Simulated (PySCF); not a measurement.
# SiH3O (SMILES O[SiH2]) at UPBE0/STO-3G

What is the vertical doublet–quartet gap of SiH3O at UPBE0/STO-3G? Input form: a Python script.

The calculation is run with PySCF 2.14.0.

10 further runs of the same task are left out: 10 set aside as unsound or not needed.

### Step 1. The molecule

SiH3O: 5 atoms, total charge 0, spin state doublet. SMILES: `O[SiH2]`. Geometry: relaxed at GFN2-xTB. This is one conformer, not always the lowest.

Bond lengths: O1–Si2 1.639 Å, O1–H3 0.952 Å, Si2–H4 1.458 Å, Si2–H5 1.448 Å. Angles: O1–Si2–H4 110.9°, O1–Si2–H5 101.7°, Si2–O1–H3 122.7°, H4–Si2–H5 117.6°.

### Step 2. The energy at UPBE0/STO-3G

start.xyz

```xyz
5

O      0.557310    -0.433760     0.798460
Si     0.001930     0.341950    -0.533940
H      0.725690    -1.370660     0.814800
H     -1.244820    -0.253580    -1.000760
H     -0.040110     1.716040    -0.078560
```

input.py

```python
from pyscf import gto, dft

mol = gto.M(
    atom='start.xyz',
    max_memory=1860,
    spin=1,
    verbose=4,
    basis='sto-3g',
)

mf = dft.UKS(mol, xc='pbe0')
mf.conv_tol = 1e-10
mf.grids.level = 5
mf.kernel()
if not mf.converged:
    mf = mf.newton().run(mf.mo_coeff, mf.mo_occ)

e_final = mf.e_tot
print('Final energy', e_final)
```

On the command line:

```bash
OMP_NUM_THREADS=1 python input.py
```

The log of the run:

```text
PySCF version 2.14.0

[INPUT] num. atoms = 5
[INPUT] num. electrons = 25
[INPUT] charge = 0
[INPUT] spin (= nelec alpha-beta = 2S) = 1
[INPUT] symmetry False subgroup None
[INPUT] Mole.unit = angstrom
[INPUT] Symbol           X                Y                Z      unit          X                Y                Z       unit  Magmom
[INPUT]  1 O      0.557310000000  -0.433760000000   0.798460000000 AA    1.053163266481  -0.819687603791   1.508870721420 Bohr   0.0
[INPUT]  2 Si     0.001930000000   0.341950000000  -0.533940000000 AA    0.003647171420   0.646191848295  -1.009000366950 Bohr   0.0
[INPUT]  3 H      0.725690000000  -1.370660000000   0.814800000000 AA    1.371355351336  -2.590172009896   1.539748846296 Bohr   0.0
[INPUT]  4 H     -1.244820000000  -0.253580000000  -1.000760000000 AA   -2.352368874381  -0.479196750667  -1.891162316420 Bohr   0.0
[INPUT]  5 H     -0.040110000000   1.716040000000  -0.078560000000 AA   -0.075796914856   3.242845618799  -0.148456884346 Bohr   0.0

nuclear repulsion = 58.0136675160382
number of shells = 11
number of NR pGTOs = 51
number of NR cGTOs = 17
basis = sto-3g
ecp = {}

******** <class 'pyscf.dft.uks.UKS'> ********
method = UKS
initial guess = minao
damping factor = 0
level_shift factor = 0
DIIS = <class 'pyscf.scf.diis.CDIIS'>
diis_start_cycle = 1
diis_space = 8
diis_damp = 0
SCF conv_tol = 1e-10
SCF conv_tol_grad = None
SCF max_cycles = 50
direct_scf = True
direct_scf_tol = 1e-13
number electrons alpha = 13  beta = 12
XC library pyscf.dft.libxc version 7.0.0
    S. Lehtola, C. Steigemann, M. J.T. Oliveira, and M. A.L. Marques.,  SoftwareX 7, 1–5 (2018)
XC functionals = pbe0
radial grids:
    Treutler-Ahlrichs [JCP 102, 346 (1995); DOI:10.1063/1.469408] (M4) radial grids

becke partition: Becke, JCP 88, 2547 (1988); DOI:10.1063/1.454033
pruning grids: <function nwchem_prune>
grids dens level: 5
symmetrized grids: False
atomic radii adjust function: <function treutler_atomic_radii_adjust>
small_rho_cutoff = 0
Set gradient conv threshold to 1e-05
tot grids = 157152
init E= -361.778828254085
[... the frontier-level lines of each cycle are left out ...]


cycle= 1 E= -361.73783955163  delta_E= 0.041  |g|= 0.358  |ddm|= 1.87
cycle= 2 E= -361.585160165635  delta_E= 0.153  |g|= 0.624  |ddm|= 1.35
cycle= 3 E= -361.834608105034  delta_E= -0.249  |g|= 0.0183  |ddm|= 0.904
cycle= 4 E= -361.835016592438  delta_E= -0.000408  |g|= 0.00365  |ddm|= 0.051
cycle= 5 E= -361.835040594638  delta_E= -2.4e-05  |g|= 0.00113  |ddm|= 0.0126
cycle= 6 E= -361.83504304752  delta_E= -2.45e-06  |g|= 0.000371  |ddm|= 0.00421
cycle= 7 E= -361.835043340978  delta_E= -2.93e-07  |g|= 5.02e-05  |ddm|= 0.00177
cycle= 8 E= -361.83504334557  delta_E= -4.59e-09  |g|= 1.23e-05  |ddm|= 0.000182
cycle= 9 E= -361.835043345848  delta_E= -2.78e-10  |g|= 2.25e-06  |ddm|= 4.9e-05
cycle= 10 E= -361.835043345857  delta_E= -9.32e-12  |g|= 5.93e-07  |ddm|= 9.6e-06
Extra cycle  E= -361.835043345858  delta_E= -1.02e-12  |g|= 2.79e-07  |ddm|= 2.22e-06
converged SCF energy = -361.835043345858  <S^2> = 0.75069391  2S+1 = 2.0006938
Final energy -361.8350433458584
```

Run time: 3.3 s. Hardware: 1 thread of Arm Neoverse V2, shared host; peak memory 0.2 GiB.

### Step 3. The quartet at the same level

job.py

```python
from pyscf import gto, dft

system = gto.Mole()
system.atom = '''
O    0.557310  -0.433760   0.798460
Si   0.001930   0.341950  -0.533940
H    0.725690  -1.370660   0.814800
H   -1.244820  -0.253580  -1.000760
H   -0.040110   1.716040  -0.078560
'''
system.max_memory = 1860
system.spin = 3
system.basis = 'sto-3g'
system.verbose = 4
system.build()

mf = dft.UKS(system, xc='pbe0')
mf.conv_tol = 1e-10
mf.grids.level = 5
mf.kernel()
if not mf.converged:
    mf = mf.newton().run(mf.mo_coeff, mf.mo_occ)

e_tot = mf.e_tot
print('E = %.10f Eh' % e_tot)
```

On the command line:

```bash
OMP_NUM_THREADS=1 python job.py
```

The log of the run:

```text
PySCF version 2.14.0

[INPUT] num. atoms = 5
[INPUT] num. electrons = 25
[INPUT] charge = 0
[INPUT] spin (= nelec alpha-beta = 2S) = 3
[INPUT] symmetry False subgroup None
[INPUT] Mole.unit = angstrom
[INPUT] Symbol           X                Y                Z      unit          X                Y                Z       unit  Magmom
[INPUT]  1 O      0.557310000000  -0.433760000000   0.798460000000 AA    1.053163266481  -0.819687603791   1.508870721420 Bohr   0.0
[INPUT]  2 Si     0.001930000000   0.341950000000  -0.533940000000 AA    0.003647171420   0.646191848295  -1.009000366950 Bohr   0.0
[INPUT]  3 H      0.725690000000  -1.370660000000   0.814800000000 AA    1.371355351336  -2.590172009896   1.539748846296 Bohr   0.0
[INPUT]  4 H     -1.244820000000  -0.253580000000  -1.000760000000 AA   -2.352368874381  -0.479196750667  -1.891162316420 Bohr   0.0
[INPUT]  5 H     -0.040110000000   1.716040000000  -0.078560000000 AA   -0.075796914856   3.242845618799  -0.148456884346 Bohr   0.0

nuclear repulsion = 58.0136675160382
number of shells = 11
number of NR pGTOs = 51
number of NR cGTOs = 17
basis = sto-3g
ecp = {}

[... 33 lines left out ...]
[... the frontier-level lines of each cycle are left out ...]
[... 5 lines left out ...]
[... 5 lines left out ...]
[... 5 lines left out ...]
[... 5 lines left out ...]
[... 5 lines left out ...]
[... 5 lines left out ...]
[... 5 lines left out ...]
[... 5 lines left out ...]
[... 1 line left out ...]
cycle= 9 E= -361.481690154277  delta_E= -0.000115  |g|= 0.00135  |ddm|= 0.0442


cycle= 10 E= -361.481722826028  delta_E= -3.27e-05  |g|= 0.000315  |ddm|= 0.0319


cycle= 11 E= -361.481723974891  delta_E= -1.15e-06  |g|= 3.9e-05  |ddm|= 0.00657


cycle= 12 E= -361.481723980222  delta_E= -5.33e-09  |g|= 9.03e-06  |ddm|= 0.000348


cycle= 13 E= -361.481723980533  delta_E= -3.11e-10  |g|= 3.27e-06  |ddm|= 9.43e-05


cycle= 14 E= -361.481723980559  delta_E= -2.59e-11  |g|= 5.3e-07  |ddm|= 2e-05


Extra cycle  E= -361.48172398056  delta_E= -1.14e-12  |g|= 2.13e-07  |ddm|= 1.9e-06
converged SCF energy = -361.48172398056  <S^2> = 3.7511452  2S+1 = 4.0005726
E = -361.4817239806 Eh
```

It took 4.2 s on 1 thread of Arm Neoverse V2, shared host; peak memory 0.2 GiB.

### Step 4. Summary of results

Level: UPBE0/STO-3G.

| quantity | value |
| --- | --- |
| doublet: total energy | -361.83504 Eh |
| doublet: dipole moment | 1.34 D |
| doublet: HOMO energy (highest over α and β) | -1.92 eV |
| doublet: LUMO energy (lowest over α and β) | 2.20 eV |
| doublet: ⟨S²⟩ | 0.751 |
| quartet: total energy | -361.48172 Eh |
| quartet: dipole moment | 1.27 D |
| quartet: ⟨S²⟩ | 3.751 |
| vertical energy of the quartet above the doublet | 9.614 eV |

In words: At this shape the quartet lies 9.61 eV (222 kcal/mol) above the doublet. In a minimal basis such a difference can be off by several eV, whatever the method. Mulliken charges (doublet) run from -0.42 on O1 to +0.49 on Si2; they depend strongly on the basis.
